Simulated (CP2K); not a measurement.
# UPBE/cc-pVTZ run of NO2 (nitrogen dioxide)

What is the energy change on altering one bond length of NO2 (nitrogen dioxide) at UPBE/cc-pVTZ? 

Program for the calculation: CP2K 2026.2.

4 further runs of the same task are left out: 2 that didn't finish, 2 set aside as unsound or not needed.

**Measured values to compare with.**

From NIST CCCBDB, for the gas: dipole moment 0.32 D.

The runs below are set against these values where they give the same quantity.

## Step 1: The structure to begin with

NO2 has 3 atoms, charge 0, and is taken as a doublet. SMILES: `[O]N=O`. Geometry: relaxed at PBE0-D4/def2-TZVP.

Bond lengths: O1–N2 1.183 Å, N2–O3 1.183 Å. Angles: O1–N2–O3 134.8°.

## Step 2: A single-point energy at UPBE/cc-pVTZ

File molecule.xyz:

```xyz
3

O      0.209760    -1.082190     0.000620
N     -0.265470    -0.009110    -0.145890
O      0.055690     1.091300     0.145270
```

File qs.inp:

```
&GLOBAL
    PROJECT qs
    RUN_TYPE ENERGY
    PRINT_LEVEL MEDIUM
&END GLOBAL
&FORCE_EVAL
    METHOD QUICKSTEP
    &DFT
        BASIS_SET_FILE_NAME ./cc_pvtz.basis
        POTENTIAL_FILE_NAME POTENTIAL
        CHARGE 0
        MULTIPLICITY 2
        UKS T
        ! Quickstep
        &QS
            METHOD GAPW
            EPS_DEFAULT 1.0E-10
        &END QS
        ! real-space grids
        &MGRID
            CUTOFF 280
            REL_CUTOFF 50
            NGRIDS 4
        &END MGRID
        ! isolated system
        &POISSON
            PERIODIC NONE
            POISSON_SOLVER MULTIPOLE
        &END POISSON
        &SCF
            SCF_GUESS ATOMIC
            EPS_SCF 1.0E-06
            MAX_SCF 50
            &OT ON
                MINIMIZER DIIS
                PRECONDITIONER FULL_ALL
            &END OT
            &OUTER_SCF
                EPS_SCF 1.0E-06
                MAX_SCF 5
            &END OUTER_SCF
        &END SCF
        ! functional
        &XC
            &XC_FUNCTIONAL
                &GGA_X_PBE
                &END GGA_X_PBE
                &GGA_C_PBE
                &END GGA_C_PBE
            &END XC_FUNCTIONAL
        &END XC
        ! extra output
        &PRINT
            &MOMENTS
                PERIODIC F
                REFERENCE COM
                MAX_MOMENT 1
            &END MOMENTS
            &MO_CUBES
                NLUMO 5
                NHOMO -1
                WRITE_CUBE F
            &END MO_CUBES
            &LOWDIN ON
            &END LOWDIN
            &HIRSHFELD OFF
            &END HIRSHFELD
        &END PRINT
    &END DFT
    ! structure
    &SUBSYS
        &CELL
            ABC [angstrom] 7.5 9.2 7.3
            PERIODIC NONE
        &END CELL
        &TOPOLOGY
            COORD_FILE_NAME molecule.xyz
            COORD_FILE_FORMAT XYZ
            &CENTER_COORDINATES
            &END CENTER_COORDINATES
        &END TOPOLOGY
        &KIND O
            BASIS_SET cc-pVTZ
            POTENTIAL ALL
            LEBEDEV_GRID 194
            RADIAL_GRID 100
        &END KIND
        &KIND N
            BASIS_SET cc-pVTZ
            POTENTIAL ALL
            LEBEDEV_GRID 194
            RADIAL_GRID 100
        &END KIND
    &END SUBSYS
&END FORCE_EVAL
```

Started as:

```sh
$ OMP_NUM_THREADS=1 cp2k.psmp qs.inp > qs.out
```

Standard output:

```text
CP2K| version string:                                       CP2K version 2026.2
[...]
 GLOBAL| Method name                                                        CP2K
[...]
 GLOBAL| Run type                                                         ENERGY
[...]
 DFT| Spin unrestricted (spin-polarized) Kohn-Sham calculation               UKS
 DFT| Multiplicity                                                             2
[...]
 DFT| Charge                                                                   0
[...]
 FUNCTIONAL| GGA_X_PBE:
[...]
 FUNCTIONAL| GGA_C_PBE:
[...]
 QS| Method:                                                                GAPW
[...]
 QS| Density cutoff [a.u.]:                                                140.0
[...]
 QS| Relative density cutoff [a.u.]:                                        25.0
[...]
                             - Atoms:                                          3
[...]
                             - Spherical basis functions:                     90
[...]
 Number of electrons:                                                         12
[...]
     1 OT DIIS     0.15E+00    1.0     0.28766707      -189.6793536395 -1.90E+02
[...]
     9 OT DIIS     0.15E+00    1.0     0.00000064      -204.9683730035 -1.64E-09
  *** SCF run converged in     9 steps ***
[...]
  Overlap energy of the core charge distribution:               0.00000021757274
  Self energy of the core charge distribution:               -193.61981719892168
  Core Hamiltonian energy:                                    -20.21515327045419
  Hartree energy:                                              35.94181036476547
  Exchange-correlation energy:                                 -9.20346650763201
[...]
                     Mulliken Population Analysis
 #  Atom  Element  Kind  Atomic population (alpha,beta) Net charge  Spin moment
       1     O        1         4.187707     3.924240    -0.111948     0.263467
       2     N        2         3.624580     3.151480     0.223940     0.473100
       3     O        1         4.187712     3.924280    -0.111992     0.263433
 # Total charge and spin       12.000000    11.000000     0.000000     1.000000
[...]
  Dipole moment [Debye]
    X= -0.2117985E+00 Y= -0.7577319E-02 Z= -0.1165964E+00  Total=      0.2418899
[...]
 WARNING : did not converge in ot_eigensolver
 number of iterations          299  exceeded maximum
 current gradient / target gradient   6.6389821247039523E-004  /    1.0000000000000001E-005
[...]
 WARNING : did not converge in ot_eigensolver
 number of iterations          299  exceeded maximum
 current gradient / target gradient   5.4073445898373770E-004  /    1.0000000000000001E-005
[...]
 HOMO - LUMO gap [eV] :    3.620644
 ENERGY| Total FORCE_EVAL ( QS ) energy [hartree]           -204.968373003503871
[...]
```

Run time: 64 s. Hardware: 1 thread of Arm Neoverse V1, shared host; peak memory 0.41 GiB.

## Step 3: The distorted shape

File mol.inp:

```
&GLOBAL
  PROJECT_NAME mol
  RUN_TYPE ENERGY
  PRINT_LEVEL MEDIUM
&END GLOBAL
&FORCE_EVAL
  METHOD Quickstep
  &DFT
    BASIS_SET_FILE_NAME ./cc_pvtz.basis
    POTENTIAL_FILE_NAME POTENTIAL
    CHARGE 0
    MULTIPLICITY 2
    SPIN_POLARIZED T
    &QS
      METHOD GAPW
      EPS_DEFAULT 1.0E-10
    &END QS
    &MGRID
      CUTOFF 280
      REL_CUTOFF 50
      NGRIDS 4
    &END MGRID
    &POISSON
      PERIODIC NONE
      POISSON_SOLVER MULTIPOLE
    &END POISSON
    &SCF
      SCF_GUESS ATOMIC
      EPS_SCF 1.0E-06
      MAX_SCF 40
      &OT ON
        MINIMIZER CG
        PRECONDITIONER FULL_SINGLE_INVERSE
        LINESEARCH 3PNT
      &END OT
      &OUTER_SCF
        EPS_SCF 1.0E-06
        MAX_SCF 10
      &END OUTER_SCF
    &END SCF
    &XC
      &XC_FUNCTIONAL
        &GGA_X_PBE
        &END GGA_X_PBE
        &GGA_C_PBE
        &END GGA_C_PBE
      &END XC_FUNCTIONAL
    &END XC
    &PRINT
      &MOMENTS
        PERIODIC F
        REFERENCE COM
        MAX_MOMENT 1
      &END MOMENTS
      &MO_CUBES
        NLUMO 3
        NHOMO -1
        WRITE_CUBE F
      &END MO_CUBES
      &LOWDIN ON
      &END LOWDIN
      &HIRSHFELD OFF
      &END HIRSHFELD
      &MO_MOLDEN ON
        NDIGITS 8
        NLUMO 3
      &END MO_MOLDEN
    &END PRINT
  &END DFT
  &SUBSYS
    &CELL
      ABC [angstrom] 7.5 9.5 7.4
      PERIODIC NONE
    &END CELL
    &COORD
      UNIT bohr
      O      0.2143346    -2.6688281    -0.1638770
      N     -0.6837199    -0.6410008    -0.4407408
      O      0.1052388     2.0622581     0.2745205
    &END COORD
    &TOPOLOGY
      &CENTER_COORDINATES
      &END CENTER_COORDINATES
    &END TOPOLOGY
    &KIND O
      BASIS_SET cc-pVTZ
      POTENTIAL ALL
      LEBEDEV_GRID 194
      RADIAL_GRID 100
    &END KIND
    &KIND N
      BASIS_SET cc-pVTZ
      POTENTIAL ALL
      LEBEDEV_GRID 194
      RADIAL_GRID 100
    &END KIND
  &END SUBSYS
&END FORCE_EVAL
```

Started as:

```sh
$ OMP_NUM_THREADS=1 cp2k.psmp mol.inp > mol.out
```

Standard output:

```text
CP2K| version string:                                       CP2K version 2026.2
[...]
 GLOBAL| Method name                                                        CP2K
[...]
 GLOBAL| Run type                                                         ENERGY
[...]
 DFT| Spin unrestricted (spin-polarized) Kohn-Sham calculation               UKS
 DFT| Multiplicity                                                             2
[...]
 DFT| Charge                                                                   0
[...]
 FUNCTIONAL| GGA_X_PBE:
[...]
 FUNCTIONAL| GGA_C_PBE:
[...]
 QS| Method:                                                                GAPW
[...]
 QS| Density cutoff [a.u.]:                                                140.0
[...]
 QS| Relative density cutoff [a.u.]:                                        25.0
[...]
                             - Atoms:                                          3
[...]
                             - Spherical basis functions:                     90
[...]
 Number of electrons:                                                         12
[...]
     1 OT CG       0.64E-01    1.0     0.30888264      -190.1423351899 -1.90E+02
[...]
    29 OT CG       0.50E-02    1.1     0.00000086      -204.9154154539 -1.38E-11
  *** SCF run converged in    29 steps ***
[...]
  Overlap energy of the core charge distribution:               0.00000010879441
  Self energy of the core charge distribution:               -193.61981719892168
  Core Hamiltonian energy:                                    -20.92177868757316
  Hartree energy:                                              36.55784228399983
  Exchange-correlation energy:                                 -9.06391773024577
[...]
                     Mulliken Population Analysis
 #  Atom  Element  Kind  Atomic population (alpha,beta) Net charge  Spin moment
       1     O        1         4.078776     3.933644    -0.012420     0.145132
       2     N        2         3.529136     3.276889     0.193975     0.252247
       3     O        1         4.392088     3.789467    -0.181555     0.602621
 # Total charge and spin       12.000000    11.000000    -0.000000     1.000000
[...]
  Dipole moment [Debye]
    X= -0.6541264E-01 Y= -0.1174361E+01 Z= -0.1605959E+00  Total=      1.1870946
[...]
 HOMO - LUMO gap [eV] :    1.978252
 ENERGY| Total FORCE_EVAL ( QS ) energy [hartree]           -204.915415453874886
[...]
```

It took 5 min on 1 thread of Arm Neoverse V1, shared host; peak memory 0.41 GiB.

## Step 4: Summary of results

Level: UPBE/cc-pVTZ.

| quantity | value |
| --- | --- |
| first shape: total energy | -204.96837 Eh |
| first shape: dipole moment | 0.24 D |
| first shape: HOMO energy (highest over α and β) | -6.07 eV |
| first shape: LUMO energy (lowest over α and β) | -4.59 eV |
| first shape: ⟨S²⟩ | 0.752 |
| distorted shape: total energy | -204.91542 Eh |
| distorted shape: dipole moment | 1.19 D |
| distorted shape: HOMO energy (highest over α and β) | -7.31 eV |
| distorted shape: LUMO energy (lowest over α and β) | -5.68 eV |
| distorted shape: ⟨S²⟩ | 0.756 |
| energy change with the N2–O3 bond stretched from 1.183 to 1.538 Å | 1.441 eV |

What this shows: With the N2–O3 bond stretched from 1.183 to 1.538 Å the energy rises by 1.44 eV (33 kcal/mol). The first shape isn't relaxed at this level, so the change isn't measured from a minimum. Experiment gives 0.32 D for the dipole moment (NIST CCCBDB), so the computed value is 0.08 D (24 %) too low.
